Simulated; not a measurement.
With r²SCAN+D4 in a plane-wave PAW code, Nb in the bcc (W type) structure (Im-3m) relaxes to a = 3.297 Å.

Electronic character: metallic (no gap).

Measured, for comparison: a (Å) 3.294 [static lattice; 0 K; as given in Daniel Mejia-Rodriguez, S. B. Trickey, Physical review. B. (2018), arXiv:1807.09216] against 3.297. The calculation is for a static lattice.

Symmetry was held in the r²SCAN+D4 relaxation. No spin polarisation was allowed. The pairwise dispersion correction was not fitted to metals. Scalar-relativistic: spin–orbit coupling is off unless named, which matters more the heavier the elements.

Potentials: the earlier of the program's two PAW sets. The files were generated under PBE; for other functionals the program regenerates the frozen cores, and for LDA and PBEsol the local potential too.
